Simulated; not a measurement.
# Al₂H (doublet): one geometry, many settings at distance Al1–H3 = 1.478 Å

What do other methods and options give for Al₂H (doublet) at this geometry, and how long do they take?

The runs use an electronic-structure code, Gaussian basis; the settings change from run to run.

22 further runs of the same task are left out: 17 that didn't finish, 5 set aside as unsound or not needed.

## (1) The system

The geometry derives from a PBE0/def2-TZVP stationary point (not a proven minimum). One bond is set to the value named and the two fragments are kept rigid.

3 atoms, charge 0, spin multiplicity 2.

Atoms are counted from 1 here; the program's logs count them from 0.

Bond lengths: Al1–Al2 2.677 Å, Al1–H3 1.478 Å. Angles: Al2–Al1–H3 180.0°.

As a file:

```
atom   x (Å)   y (Å)    z (Å)
 Al1  0.0000  0.0000   0.3996
 Al2  0.0000  0.0000  -2.2773
  H3  0.0000  0.0000   1.8776
```

## (2) NEVPT2(5,8)/6-31G

in.yaml reads:

```yaml
crystal:
  periodic: [false, false, false]
  atoms:
    - {symbol: Al, position_ang: [0.000000, 0.000000, 0.399646]}
    - {symbol: Al, position_ang: [0.000000, 0.000000, -2.277292]}
    - {symbol: H, position_ang: [0.000000, 0.000000, 1.877646]}
basis:
  gaussian: {orbitals: 6-31G}
magnetization: {spin_polarized: false, initial_magnetization: 1}
correlation: {method: sc_nevpt2, electrons: outside_noble_gas, active_space: {window: {electrons: 5, orbitals: 8}, states: [{multiplicity: 2, weights: [1, 0.5, 1]}, {multiplicity: 4, weights: [1]}]}}
output: {forces: true}
```

On the command line:

```bash
$ dft run in.yaml --threads 1 --pin off --events-out ev --progress --plain --max-ram 2393MiB
```

Output:

```text
Functional definition: HF
  name "HF"
  cite "Fock, Z. Phys. 61, 126 (1930) doi:10.1007/BF01340294"
  parent pbe
  exchange = exact_x
  correlation = 0
539 factors; integrals over basis functions are off by at most 1.2e-7 eV
mean field evaluation 1: about -13177.7511 eV, gradient 6.1e0 eV
mean field evaluation 2: about -13177.7542 eV, gradient 6.1e0 eV
mean field evaluation 4: about -13178.1285 eV, gradient 7.4e-1 eV
mean field evaluation 8: about -13178.1497 eV, gradient 2.3e-2 eV
mean field evaluation 16: about -13178.1487 eV, gradient 1.3e-1 eV
mean field evaluation 32: about -13178.1457 eV, gradient 2.9e-1 eV
mean field -13178.14968069 eV, -484.2880682946 hartree, gradient 2.7e-6 eV, S^2 0.750000; 4 other end points of the search recorded, 0 dependent functions left out
reference -13178.14968069 eV, -484.2880682946 hartree; 14, 13 occupied and 14, 15 virtual orbitals, 539 factors
state -13179.38637947 eV, -484.3335161366 hartree
state -13179.37830444 eV, -484.3332193847 hartree
state -13177.95672220 eV, -484.2809772009 hartree
state -13179.38637947 eV, -484.3335161366 hartree; corrected -13180.08948846 eV, -484.3593549154 hartree
state -13179.37830444 eV, -484.3332193847 hartree; corrected -13180.08600885 eV, -484.3592270422 hartree
state -13177.95672220 eV, -484.2809772009 hartree; corrected -13178.62664897 eV, -484.3055965558 hartree
state -13178.86206793 eV, -484.3142480428 hartree
state -13178.86206793 eV, -484.3142480428 hartree; corrected -13179.50788843 eV, -484.3379815084 hartree
the calculation of the forces begins
Total energy: -13179.50486580 eV, -484.3378704288 hartree
Atom 0 at     0.000000     0.000000     0.399646 Å, force    -0.000000     0.000000    -2.707623 eV/Å
Atom 1 at     0.000000     0.000000    -2.277292 Å, force     0.000000    -0.000000     0.416760 eV/Å
Atom 2 at     0.000000     0.000000     1.877646 Å, force     0.000000    -0.000000     2.290863 eV/Å
Dipole moment:    -0.000000     0.000000    -0.101954 e Å
```

It took 6.5 s on 1 thread of Arm Neoverse V1, shared host.

From the report: 392 determinants; active occupations (of the averaged states) 1.93, 1.38, 0.83, 0.69, 0.06, 0.06, 0.04, 0.01.

## (3) CASSCF(1,6)/6-31G

in.yaml reads:

```yaml
crystal:
  periodic: [false, false, false]
  atoms:
    - {symbol: Al, position_ang: [0.000000, 0.000000, 0.399646]}
    - {symbol: Al, position_ang: [0.000000, 0.000000, -2.277292]}
    - {symbol: H, position_ang: [0.000000, 0.000000, 1.877646]}
basis:
  gaussian: {orbitals: 6-31G}
magnetization: {spin_polarized: false, initial_magnetization: 1}
correlation: {active_space: {window: {electrons: 1, orbitals: 6}, states: [{multiplicity: 2, weights: [1, 1, 1, 1]}]}}
output: {forces: true}
```

The command is unchanged.

Output:

```text
Functional definition: HF
  name "HF"
  cite "Fock, Z. Phys. 61, 126 (1930) doi:10.1007/BF01340294"
  parent pbe
  exchange = exact_x
  correlation = 0
539 factors; integrals over basis functions are off by at most 1.2e-7 eV
mean field evaluation 1: about -13177.7511 eV, gradient 6.1e0 eV
mean field evaluation 2: about -13177.7542 eV, gradient 6.1e0 eV
mean field evaluation 4: about -13178.1285 eV, gradient 7.4e-1 eV
mean field evaluation 8: about -13178.1497 eV, gradient 2.3e-2 eV
mean field evaluation 16: about -13178.1487 eV, gradient 1.3e-1 eV
mean field evaluation 32: about -13178.1457 eV, gradient 2.9e-1 eV
mean field -13178.14968069 eV, -484.2880682946 hartree, gradient 2.7e-6 eV, S^2 0.750000; 4 other end points of the search recorded, 0 dependent functions left out
reference -13178.14968069 eV, -484.2880682946 hartree; 14, 13 occupied and 14, 15 virtual orbitals, 539 factors
state -13178.12156141 eV, -484.2870349302 hartree
state -13178.12156141 eV, -484.2870349302 hartree
state -13175.80053437 eV, -484.2017387596 hartree
state -13175.80053437 eV, -484.2017387596 hartree
the calculation of the forces begins
Total energy: -13176.96104789 eV, -484.2443868449 hartree
Atom 0 at     0.000000     0.000000     0.399646 Å, force    -0.000000    -0.000000    -1.084923 eV/Å
Atom 1 at     0.000000     0.000000    -2.277292 Å, force     0.000000     0.000000    -1.335028 eV/Å
Atom 2 at     0.000000     0.000000     1.877646 Å, force     0.000000     0.000000     2.419952 eV/Å
Dipole moment:     0.000000    -0.000000     0.296858 e Å
```

Wall time 0.84 s (1 thread of Arm Neoverse V1, shared host).

From the report: 6 determinants; active occupations (of the averaged states) 0.25, 0.25, 0.25, 0.25, 0.00, 0.00.

## (4) CCSD(T) on ROHF/6-31G

in.yaml: that of step 3 with these lines changed.

```diff
@@ -9,3 +9,3 @@
 magnetization: {spin_polarized: false, initial_magnetization: 1}
-correlation: {active_space: {window: {electrons: 1, orbitals: 6}, states: [{multiplicity: 2, weights: [1, 1, 1, 1]}]}}
-output: {forces: true}
+correlation: {method: ccsd_t, electrons: valence}
+accuracy: high
```

Same command.

Output:

```text
Functional definition: HF
  name "HF"
  cite "Fock, Z. Phys. 61, 126 (1930) doi:10.1007/BF01340294"
  parent pbe
  exchange = exact_x
  correlation = 0
564 factors; integrals over basis functions are off by at most 3.6e-9 eV
mean field evaluation 1: about -13177.7508 eV, gradient 6.1e0 eV
mean field evaluation 2: about -13177.7541 eV, gradient 6.1e0 eV
mean field evaluation 4: about -13178.1285 eV, gradient 7.4e-1 eV
mean field evaluation 8: about -13178.1497 eV, gradient 2.3e-2 eV
mean field evaluation 16: about -13177.7507 eV, gradient 6.1e0 eV
mean field evaluation 32: about -13178.1497 eV, gradient 4.8e-7 eV
mean field evaluation 64: about -13176.2628 eV, gradient 4.3e-2 eV
mean field evaluation 96: about -13175.8163 eV, gradient 2.6e-4 eV
mean field evaluation 128: about -13178.0819 eV, gradient 2.0e0 eV
mean field evaluation 160: about -13176.2629 eV, gradient 5.1e-2 eV
mean field evaluation 192: about -13175.8623 eV, gradient 1.5e0 eV
mean field -13178.14968071 eV, -484.2880682954 hartree, gradient 3.3e-8 eV, S^2 0.750000; 7 other end points of the search recorded, 0 dependent functions left out
mean field evaluation 224: about -13178.1670 eV, gradient 2.3e-1 eV
mean field evaluation 256: about -13178.1851 eV, gradient 5.5e-1 eV
determinant -13178.14968071 eV, -484.2880682954 hartree, with singles and doubles -13180.30717958 eV, -484.3673549165 hartree
determinant -13176.26294469 eV, -484.2187320257 hartree, with singles and doubles -13178.79837712 eV, -484.3119074486 hartree
determinant -13175.81631476 eV, -484.2023186784 hartree, with singles and doubles -13178.20001377 eV, -484.2899180011 hartree
determinant -13175.24141893 eV, -484.1811916464 hartree, with singles and doubles -13177.63648763 eV, -484.2692087975 hartree
10 core orbitals not correlated: weight in the atoms' cores, before any rotation towards them, 1.000 or more for the frozen orbitals, at most 0.000 for the correlated occupied ones
reference -13178.14968071 eV, -484.2880682954 hartree; 4, 3 occupied and 14, 15 virtual orbitals, 564 factors
second order -1.44035237 eV of doubles, -0.01077844 eV of singles
cycle   1  -2.15720235 eV  change    3.0e-4 eV  update   8.7e-4
cycle   2  -2.15686122 eV  change    3.4e-4 eV  update   6.0e-4
cycle   3  -2.15681999 eV  change    4.1e-5 eV  update   2.5e-4
cycle   4  -2.15694432 eV  change   -1.2e-4 eV  update   1.1e-4
cycle   5  -2.15701345 eV  change   -6.9e-5 eV  update   2.7e-5
cycle   6  -2.15703751 eV  change   -2.4e-5 eV  update   9.4e-6
cycle   7  -2.15704208 eV  change   -4.6e-6 eV  update   4.6e-6
cycle   8  -2.15703865 eV  change    3.4e-6 eV  update   2.2e-6
cycle   9  -2.15703766 eV  change    9.9e-7 eV  update   7.3e-7
cycle  10  -2.15703781 eV  change   -1.5e-7 eV  update   3.1e-7
cycle  11  -2.15703799 eV  change   -1.7e-7 eV  update   1.2e-7
cycle  12  -2.15703804 eV  change   -5.7e-8 eV  update   4.1e-8
cycle  13  -2.15703804 eV  change  -9.5e-11 eV  update   2.8e-8
cycle  14  -2.15703795 eV  change    8.9e-8 eV  update   7.5e-8
cycle  15  -2.15703791 eV  change    4.7e-8 eV  update   3.0e-8
cycle  16  -2.15703790 eV  change    5.5e-9 eV  update   1.0e-8
cycle  17  -2.15703790 eV  change   1.9e-10 eV  update   4.0e-9
cycle  18  -2.15703790 eV  change  -6.5e-10 eV  update   1.8e-9
cycle  19  -2.15703790 eV  change   1.7e-11 eV  update  7.8e-10
perturbative correction -0.05275797 eV, -0.0019388196 hartree
Total energy: -13180.35947658 eV, -484.3692767958 hartree
```

It took 1.4 s on 1 thread of Arm Neoverse V1, shared host.

From the report: correlation -2.2098 eV; T1 0.022; largest double amplitude 0.08.

## (5) HF/6-31G

in.yaml: that of step 4 with these lines changed.

```diff
@@ -8,4 +8,4 @@
   gaussian: {orbitals: 6-31G}
-magnetization: {spin_polarized: false, initial_magnetization: 1}
-correlation: {method: ccsd_t, electrons: valence}
-accuracy: high
+magnetization: {spin_polarized: true, initial_magnetization: 1}
+hamiltonian: {xc: hf}
+output: {forces: true, orbitals: {seedname: orbitals}}
```

Launched as before.

Output:

```text
Functional definition: HF
  name "HF"
  cite "Fock, Z. Phys. 61, 126 (1930) doi:10.1007/BF01340294"
  parent pbe
  exchange = exact_x
  correlation = 0
308 factors; integrals over basis functions are off by at most 1.3e-4 eV
mean field evaluation 1: about -13177.7502 eV, gradient 4.4e0 eV
mean field evaluation 2: about -13177.7535 eV, gradient 4.4e0 eV
mean field evaluation 4: about -13178.1484 eV, gradient 5.0e-1 eV
mean field evaluation 8: about -13178.1768 eV, gradient 4.5e-2 eV
mean field evaluation 16: about -13178.1930 eV, gradient 1.4e-1 eV
mean field evaluation 32: about -13178.1769 eV, gradient 7.9e-6 eV
mean field evaluation 64: about -13178.1759 eV, gradient 2.2e-1 eV
mean field evaluation 96: about -13177.4907 eV, gradient 2.6e0 eV
mean field evaluation 128: about -13175.7905 eV, gradient 3.7e0 eV
mean field evaluation 160: about -13178.1767 eV, gradient 3.9e-2 eV
mean field -13178.19447224 eV, -484.2897143537 hartree, gradient 2.0e-5 eV, S^2 0.981053; 3 other end points of the search recorded, 0 dependent functions left out
the calculation of the forces begins
reference -13178.19447224 eV, -484.2897143537 hartree; 14, 13 occupied and 14, 15 virtual orbitals, 308 factors
WARN: the results are in doubt because the forces break the atoms' symmetry
Total energy: -13178.19447224 eV, -484.2897143537 hartree
Atom 0 at     0.000000     0.000000     0.399646 Å, force    -0.000000    -0.055934    -2.264359 eV/Å
Atom 1 at     0.000000     0.000000    -2.277292 Å, force    -0.000000     0.019897    -0.040682 eV/Å
Atom 2 at     0.000000     0.000000     1.877646 Å, force    -0.000000     0.036036     2.305040 eV/Å
Dipole moment:     0.000000     0.010273    -0.005590 e Å
In doubt: the forces break the atoms' symmetry
```

Wall time 0.57 s (1 thread of Arm Neoverse V1, shared host).

From the report: ⟨S²⟩ of the determinant 0.981 (pure doublet: 0.75). The program marks this result as in doubt; its last lines say why.

## (6) CCSD(T)/def2-mTZVP

in.yaml: that of step 5 with these lines changed.

```diff
@@ -7,5 +7,8 @@
 basis:
-  gaussian: {orbitals: 6-31G}
+  gaussian: {orbitals: def2-mTZVP}
 magnetization: {spin_polarized: true, initial_magnetization: 1}
-hamiltonian: {xc: hf}
-output: {forces: true, orbitals: {seedname: orbitals}}
+hamiltonian: {xc: {name: PBE0}}
+correlation: {method: ccsd_t, electrons: outside_noble_gas}
+accuracy: high
+scf: {lower_state_search: off}
+output: {forces: true}
```

Launched as before.

Output:

```text
Functional definition: PBE0
  name "PBE0"
  cite "Adamo & Barone, J. Chem. Phys. 110, 6158 (1999) doi:10.1063/1.478522"
  cite "Perdew, Burke & Ernzerhof, Phys. Rev. Lett. 77, 3865 (1996) doi:10.1103/PhysRevLett.77.3865"
  parent pbe
  parameter a = 0.25
  parameter kappa = 0.804
  parameter beta = 0.06672455060314922
  exchange = (1 - a)*pbe_x(kappa = kappa, mu = beta*pi^2/3) + a*exact_x
  correlation = pbe_c(beta = beta)
these checks for a lower state are left out or cut short: starts, cluster_reference, orbital_swaps, neighbouring_geometries, increment
768 factors; integrals over basis functions are off by at most 4.0e-9 eV
mean field evaluation 1: about -13200.8324 eV, gradient 6.5e0 eV
mean field evaluation 2: about -13200.8704 eV, gradient 6.4e0 eV
mean field evaluation 4: about -13201.2465 eV, gradient 1.8e0 eV
mean field evaluation 8: about -13201.2873 eV, gradient 6.8e-2 eV
mean field evaluation 16: about -13201.2875 eV, gradient 5.5e-5 eV
mean field -13201.28754572 eV, -485.1383691512 hartree, gradient 6.1e-8 eV, S^2 0.755230; 0 other end points of the search recorded, 0 dependent functions left out
10 core orbitals not correlated: weight in the atoms' cores, before any rotation towards them, 1.000 or more for the frozen orbitals, at most 0.000 for the correlated occupied ones
reference -13179.20519208 eV, -484.3268576229 hartree; 4, 3 occupied and 33, 34 virtual orbitals, 768 factors
second order -2.19190973 eV of doubles, -0.11271124 eV of singles
cycle   1  -2.71514507 eV  change   -4.1e-1 eV  update   7.3e-2
cycle   2  -2.92741107 eV  change   -2.1e-1 eV  update   3.1e-2
cycle   3  -2.94343035 eV  change   -1.6e-2 eV  update   9.9e-3
cycle   4  -2.94673988 eV  change   -3.3e-3 eV  update   4.4e-3
cycle   5  -2.94724483 eV  change   -5.0e-4 eV  update   1.8e-3
cycle   6  -2.94695745 eV  change    2.9e-4 eV  update   7.7e-4
cycle   7  -2.94704962 eV  change   -9.2e-5 eV  update   3.2e-4
cycle   8  -2.94714954 eV  change   -1.0e-4 eV  update   9.5e-5
cycle   9  -2.94713427 eV  change    1.5e-5 eV  update   3.9e-5
cycle  10  -2.94712134 eV  change    1.3e-5 eV  update   1.6e-5
cycle  11  -2.94712185 eV  change   -5.1e-7 eV  update   7.8e-6
cycle  12  -2.94712421 eV  change   -2.4e-6 eV  update   3.3e-6
cycle  13  -2.94712469 eV  change   -4.8e-7 eV  update   1.2e-6
cycle  14  -2.94712385 eV  change    8.4e-7 eV  update   5.2e-7
cycle  15  -2.94712351 eV  change    3.4e-7 eV  update   2.2e-7
cycle  16  -2.94712359 eV  change   -7.6e-8 eV  update   1.2e-7
cycle  17  -2.94712354 eV  change    4.4e-8 eV  update   7.3e-8
cycle  18  -2.94712358 eV  change   -3.7e-8 eV  update   4.2e-8
cycle  19  -2.94712358 eV  change   8.2e-10 eV  update   3.0e-8
cycle  20  -2.94712357 eV  change    3.1e-9 eV  update   2.0e-8
cycle  21  -2.94712379 eV  change   -2.2e-7 eV  update   9.0e-8
cycle  22  -2.94712387 eV  change   -8.3e-8 eV  update   3.4e-8
cycle  23  -2.94712389 eV  change   -1.1e-8 eV  update   1.1e-8
cycle  24  -2.94712388 eV  change    1.4e-9 eV  update   5.6e-9
cycle  25  -2.94712388 eV  change   5.6e-10 eV  update   2.9e-9
cycle  26  -2.94712388 eV  change  -2.9e-10 eV  update   1.4e-9
cycle  27  -2.94712388 eV  change  -3.5e-10 eV  update  5.9e-10
perturbative correction -0.10153278 eV, -0.0037312608 hartree
the calculation of the forces begins
mean field evaluation 32: about -13201.2875 eV, gradient 6.1e-8 eV
Total energy: -13182.25384875 eV, -484.4388936888 hartree
Atom 0 at     0.000000     0.000000     0.399646 Å, force     0.000000     0.000000    -2.264810 eV/Å
Atom 1 at     0.000000     0.000000    -2.277292 Å, force    -0.000000    -0.000000    -0.057575 eV/Å
Atom 2 at     0.000000     0.000000     1.877646 Å, force    -0.000000     0.000000     2.322385 eV/Å
Dipole moment:    -0.000000    -0.000000     0.023071 e Å
Checks for a lower state left out: starts, cluster_reference, orbital_swaps, neighbouring_geometries, increment
```

Run time: 13 s. Hardware: 1 thread of Arm Neoverse V1, shared host.

From the report: ⟨S²⟩ of the determinant 0.755 (pure doublet: 0.75); correlation -3.0487 eV; T1 0.013; largest double amplitude 0.08. The orbitals are Kohn-Sham ones, so correlation energy and T1 don't compare with those on Hartree-Fock orbitals.

## (7) The runs in one table

Where basis and cores are those of an earlier FCI/6-31G run (-13180.3901 eV), and the state is the same kind, the miss against it is given. † marks a result that the program doubts.

```
                                     level         correlated  functions  energy (eV)  from FCI (meV)    time
NEVPT2(5,8)/6-31G (mean of several states)  outside noble gas         28  -13179.5049                   6.5 s
CASSCF(1,6)/6-31G (mean of several states)                            28  -13176.9610                  0.84 s
                     CCSD(T) on ROHF/6-31G            valence         28  -13180.3595            30.6   1.4 s
                                HF/6-31G †                            28  -13178.1945          2195.6  0.57 s
     CCSD(T)/def2-mTZVP (on PBE0 orbitals)  outside noble gas         47  -13182.2538                    13 s
```

## (8) Results

| quantity | value |
| --- | --- |
| runs | 5 |
| quickest | HF/6-31G †, 0.57 s |
| slowest | CCSD(T)/def2-mTZVP (on PBE0 orbitals), 13 s |

**Reading.** Total energies in different bases, with other cores or another treatment of relativity can't be set against each other. CCSD(T)/def2-mTZVP (on PBE0 orbitals) took 23 times as long as HF/6-31G †; the jobs differ in more than the method. Hartree-Fock, CASSCF and CASCI lack dynamic correlation by design.
